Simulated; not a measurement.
# The beryllium atom (singlet): density functionals in STO-3G

What do functionals of several rungs give for the beryllium atom (singlet)?

Program: an electronic-structure code, Gaussian basis. Level of theory: STO-3G, all electrons in the functionals, frozen cores in the correlation of double hybrids and RPA. These are calculated values, not measurements.

To be run: SPW92, PBE, BLYP, revPBE, r2SCAN, B97M-V, PBE0, B3LYP, r2SCANh, r2SCAN0, BHLYP, CAM-B3LYP, wB97X-V, wB97M-V, HSE06, B2PLYP, PBE-QIDH, RPA-PBE.

### 1 The atom

A free atom, in its lowest state of this spin that the program finds.

1 atom, charge 0, spin multiplicity 1.

No dispersion term is added; B97M-V, wB97X-V, wB97M-V hold VV10 nonlocal correlation. B3LYP takes the VWN-RPA correlation. HSE06 is the plane-wave form.

### 2 SPW92 (unrestricted)

File in.yaml:

```yaml
crystal:
  periodic: [false, false, false]
  atoms:
    - {symbol: Be, position_ang: [0.000000, 0.000000, 0.000000]}
basis:
  gaussian: {orbitals: STO-3G}
magnetization: {spin_polarized: true, initial_magnetization: 0}
hamiltonian: {xc: {name: SPW92}}
```

Started as:

```
dft run in.yaml --threads 1 --pin off --events-out ev --progress --plain --max-ram 2393MiB
```

Output:

```text
Functional definition: SPW92
  name "SPW92"
  cite "Dirac, Proc. Camb. Phil. Soc. 26, 376 (1930) doi:10.1017/S0305004100016108"
  cite "Slater, Phys. Rev. 81, 385 (1951) doi:10.1103/PhysRev.81.385"
  cite "Perdew & Wang, Phys. Rev. B 45, 13244 (1992) doi:10.1103/PhysRevB.45.13244"
  exchange = slater_x
  correlation = pw_c
15 factors; integrals over basis functions are off by at most 1.1e-6 eV
mean field evaluation 1: about -386.9552 eV, gradient 2.5e-9 eV
mean field evaluation 2: about -386.9552 eV, gradient 5.4e-9 eV
mean field evaluation 4: about -386.7814 eV, gradient 1.2e0 eV
mean field -386.95519629 eV, -14.2203411760 hartree, gradient 0.0e0 eV, S^2 0.000000; 1 other end points of the search recorded, 0 dependent functions left out
reference -386.95521631 eV, -14.2203419119 hartree; 2, 2 occupied and 3, 3 virtual orbitals, 15 factors
Total energy: -386.95521631 eV, -14.2203419119 hartree
```

Run time: 0.06 s. Hardware: 1 thread of Arm Neoverse V2, shared host.

From the report: ⟨S²⟩ of the determinant 0.000 (pure singlet: 0.00).

### 3 PBE (unrestricted)

in.yaml, as its differences from that of step 2:

```diff
@@ -7,2 +7,3 @@
 magnetization: {spin_polarized: true, initial_magnetization: 0}
-hamiltonian: {xc: {name: SPW92}}
+hamiltonian: {xc: {name: PBE}}
+output: {orbitals: {seedname: orbitals}}
```

Launched as before.

Output:

```text
Functional definition: PBE
  name "PBE"
  cite "Perdew, Burke & Ernzerhof, Phys. Rev. Lett. 77, 3865 (1996) doi:10.1103/PhysRevLett.77.3865"
  parent pbe
  parameter kappa = 0.804
  parameter beta = 0.06672455060314922
  exchange = pbe_x(kappa = kappa, mu = beta*pi^2/3)
  correlation = pbe_c(beta = beta)
15 factors; integrals over basis functions are off by at most 1.1e-6 eV
mean field evaluation 1: about -392.0052 eV, gradient 4.5e-9 eV
mean field evaluation 2: about -392.0053 eV, gradient 1.0e-8 eV
mean field evaluation 4: about -391.8319 eV, gradient 1.1e0 eV
mean field evaluation 8: about -392.0053 eV, gradient 0.0e0 eV
mean field -392.00533772 eV, -14.4059304506 hartree, gradient 0.0e0 eV, S^2 0.000000; 1 other end points of the search recorded, 0 dependent functions left out
reference -392.00535908 eV, -14.4059312354 hartree; 2, 2 occupied and 3, 3 virtual orbitals, 15 factors
Total energy: -392.00535908 eV, -14.4059312354 hartree
```

It took 0.09 s on 1 thread of Arm Neoverse V2, shared host.

From the report: ⟨S²⟩ of the determinant 0.000 (pure singlet: 0.00).

### 4 BLYP (unrestricted)

in.yaml, as its differences from that of step 3:

```diff
@@ -7,3 +7,2 @@
 magnetization: {spin_polarized: true, initial_magnetization: 0}
-hamiltonian: {xc: {name: PBE}}
-output: {orbitals: {seedname: orbitals}}
+hamiltonian: {xc: {name: BLYP}}
```

Same command.

Output:

```text
Functional definition: BLYP
  name "BLYP"
  cite "Becke, Phys. Rev. A 38, 3098 (1988) doi:10.1103/PhysRevA.38.3098"
  cite "Lee, Yang & Parr, Phys. Rev. B 37, 785 (1988) doi:10.1103/PhysRevB.37.785"
  parameter beta = 0.0042
  parameter a = 0.04918
  parameter b = 0.132
  parameter c = 0.2533
  parameter d = 0.349
  exchange = b88_x(beta = beta)
  correlation = lyp_c(a = a, b = b, c = c, d = d)
15 factors; integrals over basis functions are off by at most 1.1e-6 eV
mean field evaluation 1: about -392.8382 eV, gradient 4.2e-9 eV
mean field evaluation 2: about -392.8382 eV, gradient 1.1e-8 eV
mean field evaluation 4: about -392.6599 eV, gradient 1.2e0 eV
mean field -392.83820047 eV, -14.4365375920 hartree, gradient 0.0e0 eV, S^2 0.000000; 1 other end points of the search recorded, 0 dependent functions left out
reference -392.83839682 eV, -14.4365448075 hartree; 2, 2 occupied and 3, 3 virtual orbitals, 15 factors
Total energy: -392.83839682 eV, -14.4365448075 hartree
```

Wall time 0.09 s (1 thread of Arm Neoverse V2, shared host).

From the report: ⟨S²⟩ of the determinant 0.000 (pure singlet: 0.00).

### 5 revPBE (unrestricted)

in.yaml, as its differences from that of step 4:

```diff
@@ -7,2 +7,2 @@
 magnetization: {spin_polarized: true, initial_magnetization: 0}
-hamiltonian: {xc: {name: BLYP}}
+hamiltonian: {xc: {name: revPBE}}
```

Same command.

Output:

```text
Functional definition: revPBE
  name "revPBE"
  cite "Zhang & Yang, Phys. Rev. Lett. 80, 890 (1998) doi:10.1103/PhysRevLett.80.890"
  cite "Perdew, Burke & Ernzerhof, Phys. Rev. Lett. 77, 3865 (1996) doi:10.1103/PhysRevLett.77.3865"
  parameter kappa = 1.245
  parameter beta = 0.06672455060314922
  exchange = pbe_x(kappa = kappa, mu = beta*pi^2/3)
  correlation = pbe_c(beta = beta)
15 factors; integrals over basis functions are off by at most 1.1e-6 eV
mean field evaluation 1: about -392.9540 eV, gradient 5.3e-9 eV
mean field evaluation 2: about -392.9542 eV, gradient 1.3e-8 eV
mean field evaluation 4: about -392.7874 eV, gradient 1.0e0 eV
mean field evaluation 8: about -392.9542 eV, gradient 0.0e0 eV
mean field -392.95420615 eV, -14.4408007221 hartree, gradient 0.0e0 eV, S^2 0.000000; 1 other end points of the search recorded, 0 dependent functions left out
reference -392.95423272 eV, -14.4408016984 hartree; 2, 2 occupied and 3, 3 virtual orbitals, 15 factors
Total energy: -392.95423272 eV, -14.4408016984 hartree
```

It took 0.09 s on 1 thread of Arm Neoverse V2, shared host.

From the report: ⟨S²⟩ of the determinant 0.000 (pure singlet: 0.00).

### 6 r2SCAN (unrestricted)

in.yaml, as its differences from that of step 5:

```diff
@@ -7,2 +7,2 @@
 magnetization: {spin_polarized: true, initial_magnetization: 0}
-hamiltonian: {xc: {name: revPBE}}
+hamiltonian: {xc: {name: r2SCAN}}
```

Launched as before.

Output:

```text
Functional definition: r2SCAN
  name "r2SCAN"
  cite "Furness, Kaplan, Ning, Perdew & Sun, J. Phys. Chem. Lett. 11, 8208 (2020) doi:10.1021/acs.jpclett.0c02405"
  cite "Furness, Kaplan, Ning, Perdew & Sun, J. Phys. Chem. Lett. 11, 9248 (2020) doi:10.1021/acs.jpclett.0c03077"
  parent r2scan
  parameter k0 = 0.174
  parameter k1 = 0.065
  parameter a1 = 4.9479
  exchange = r2scan_x(k0 = k0, k1 = k1, a1 = a1)
  correlation = r2scan_c
15 factors; integrals over basis functions are off by at most 1.1e-6 eV
mean field evaluation 1: about -392.5217 eV, gradient 7.1e-11 eV
mean field evaluation 2: about -392.5213 eV, gradient 1.4e-10 eV
mean field evaluation 4: about -392.5152 eV, gradient 1.8e-1 eV
mean field evaluation 8: about -392.5243 eV, gradient 1.2e-2 eV
mean field evaluation 16: about -392.5227 eV, gradient 3.5e-5 eV
mean field -392.52271156 eV, -14.4249435885 hartree, gradient 4.7e-6 eV, S^2 0.051466; 4 other end points of the search recorded, 0 dependent functions left out
reference -392.52271917 eV, -14.4249438679 hartree; 2, 2 occupied and 3, 3 virtual orbitals, 15 factors
Total energy: -392.52271917 eV, -14.4249438679 hartree
```

Wall time 0.63 s (1 thread of Arm Neoverse V2, shared host).

From the report: ⟨S²⟩ of the determinant 0.051 (pure singlet: 0.00).

### 7 B97M-V (unrestricted)

in.yaml, as its differences from that of step 6:

```diff
@@ -7,2 +7,2 @@
 magnetization: {spin_polarized: true, initial_magnetization: 0}
-hamiltonian: {xc: {name: r2SCAN}}
+hamiltonian: {xc: {name: B97M-V}}
```

The command is unchanged.

Output (excerpt; [...] marks lines left out):

```text
Functional definition: B97M-V
  name "B97M-V"
  cite "Mardirossian & Head-Gordon, J. Chem. Phys. 142, 074111 (2015) doi:10.1063/1.4907719"
  cite "Becke, J. Chem. Phys. 107, 8554 (1997) doi:10.1063/1.475007"
  cite "Vydrov & Van Voorhis, J. Chem. Phys. 133, 244103 (2010) doi:10.1063/1.3521275"
  # Of w^i u^j: cxij and so on, Table III.
[...]
  gx(w, u) = cx00 + cx01*u + cx02*u^2 + (cx10 + cx11*u)*w
  gss(w, u) = css00 + css02*u^2 + css10*w + (css32*w^3 + css42*w^4)*u^2
  gos(w, u) = cos00 + cos01*u + cos03*u^3 + cos10*w + cos32*w^3*u^2
[...]
      + integral(e_c_pw_mod_opposite_spin*gos(b97_w_opposite, b97_u_opposite)) + vv10(b, c)
15 factors; integrals over basis functions are off by at most 1.1e-6 eV
[...]
mean field -393.57827455 eV, -14.4637348127 hartree, gradient 0.0e0 eV, S^2 0.000000; 0 other end points of the search recorded, 0 dependent functions left out
reference -393.57830435 eV, -14.4637359079 hartree; 2, 2 occupied and 3, 3 virtual orbitals, 15 factors
Total energy: -393.57830435 eV, -14.4637359079 hartree
```

Run time: 0.24 s. Hardware: 1 thread of Arm Neoverse V2, shared host.

From the report: ⟨S²⟩ of the determinant 0.000 (pure singlet: 0.00).

### 8 PBE0 (unrestricted)

in.yaml, as its differences from that of step 7:

```diff
@@ -7,2 +7,3 @@
 magnetization: {spin_polarized: true, initial_magnetization: 0}
-hamiltonian: {xc: {name: B97M-V}}
+hamiltonian: {xc: {name: PBE0}}
+output: {orbitals: {seedname: orbitals}}
```

Launched as before.

Output:

```text
Functional definition: PBE0
  name "PBE0"
  cite "Adamo & Barone, J. Chem. Phys. 110, 6158 (1999) doi:10.1063/1.478522"
  cite "Perdew, Burke & Ernzerhof, Phys. Rev. Lett. 77, 3865 (1996) doi:10.1103/PhysRevLett.77.3865"
  parent pbe
  parameter a = 0.25
  parameter kappa = 0.804
  parameter beta = 0.06672455060314922
  exchange = (1 - a)*pbe_x(kappa = kappa, mu = beta*pi^2/3) + a*exact_x
  correlation = pbe_c(beta = beta)
15 factors; integrals over basis functions are off by at most 1.1e-6 eV
mean field evaluation 1: about -392.2574 eV, gradient 1.4e-9 eV
mean field evaluation 2: about -392.2575 eV, gradient 6.1e-9 eV
mean field evaluation 4: about -392.0894 eV, gradient 1.1e0 eV
mean field evaluation 8: about -392.2575 eV, gradient 0.0e0 eV
mean field -392.25752125 eV, -14.4151980243 hartree, gradient 0.0e0 eV, S^2 0.000000; 1 other end points of the search recorded, 0 dependent functions left out
reference -392.25753727 eV, -14.4151986128 hartree; 2, 2 occupied and 3, 3 virtual orbitals, 15 factors
Total energy: -392.25753727 eV, -14.4151986128 hartree
```

Wall time 0.09 s (1 thread of Arm Neoverse V2, shared host).

From the report: ⟨S²⟩ of the determinant 0.000 (pure singlet: 0.00).

### 9 B3LYP (unrestricted)

in.yaml, as its differences from that of step 8:

```diff
@@ -7,3 +7,2 @@
 magnetization: {spin_polarized: true, initial_magnetization: 0}
-hamiltonian: {xc: {name: PBE0}}
-output: {orbitals: {seedname: orbitals}}
+hamiltonian: {xc: {name: B3LYP}}
```

Same command.

Output:

```text
Functional definition: B3LYP
  name "B3LYP"
  cite "Stephens, Devlin, Chabalowski & Frisch, J. Phys. Chem. 98, 11623 (1994) doi:10.1021/j100096a001"
  cite "Becke, Phys. Rev. A 38, 3098 (1988) doi:10.1103/PhysRevA.38.3098"
  cite "Lee, Yang & Parr, Phys. Rev. B 37, 785 (1988) doi:10.1103/PhysRevB.37.785"
  cite "Vosko, Wilk & Nusair, Can. J. Phys. 58, 1200 (1980) doi:10.1139/p80-159"
  parameter a0 = 0.2
  parameter ax = 0.72
  parameter ac = 0.81
  exchange = (1 - a0 - ax)*slater_x + ax*b88_x + a0*exact_x
  correlation = (1 - ac)*vwn_rpa_c + ac*lyp_c
15 factors; integrals over basis functions are off by at most 1.1e-6 eV
mean field evaluation 1: about -393.2320 eV, gradient 1.6e-9 eV
mean field evaluation 2: about -393.2320 eV, gradient 7.1e-9 eV
mean field evaluation 4: about -393.0542 eV, gradient 1.1e0 eV
mean field -393.23199555 eV, -14.4510092944 hartree, gradient 0.0e0 eV, S^2 0.000000; 1 other end points of the search recorded, 0 dependent functions left out
reference -393.23214172 eV, -14.4510146657 hartree; 2, 2 occupied and 3, 3 virtual orbitals, 15 factors
Total energy: -393.23214172 eV, -14.4510146657 hartree
```

Run time: 0.09 s. Hardware: 1 thread of Arm Neoverse V2, shared host.

From the report: ⟨S²⟩ of the determinant 0.000 (pure singlet: 0.00).

### 10 r2SCANh (unrestricted)

in.yaml, as its differences from that of step 9:

```diff
@@ -7,2 +7,2 @@
 magnetization: {spin_polarized: true, initial_magnetization: 0}
-hamiltonian: {xc: {name: B3LYP}}
+hamiltonian: {xc: {name: r2SCANh}}
```

Same command.

Output (excerpt; [...] marks lines left out):

```text
Functional definition: r2SCANh
  name "r2SCANh"
  cite "Bursch, Neugebauer, Ehlert & Grimme, J. Chem. Phys. 156, 134105 (2022) doi:10.1063/5.0086040"
  cite "Furness, Kaplan, Ning, Perdew & Sun, J. Phys. Chem. Lett. 11, 8208 (2020) doi:10.1021/acs.jpclett.0c02405"
  cite "Furness, Kaplan, Ning, Perdew & Sun, J. Phys. Chem. Lett. 11, 9248 (2020) doi:10.1021/acs.jpclett.0c03077"
  parent r2scan
[...]
15 factors; integrals over basis functions are off by at most 1.1e-6 eV
[...]
mean field -392.56290429 eV, -14.4264206441 hartree, gradient 7.3e-6 eV, S^2 0.036642; 4 other end points of the search recorded, 0 dependent functions left out
reference -392.56291111 eV, -14.4264208948 hartree; 2, 2 occupied and 3, 3 virtual orbitals, 15 factors
Total energy: -392.56291111 eV, -14.4264208948 hartree
```

Wall time 0.63 s (1 thread of Arm Neoverse V2, shared host).

From the report: ⟨S²⟩ of the determinant 0.037 (pure singlet: 0.00).

(Part 1 of 2 ends here.)
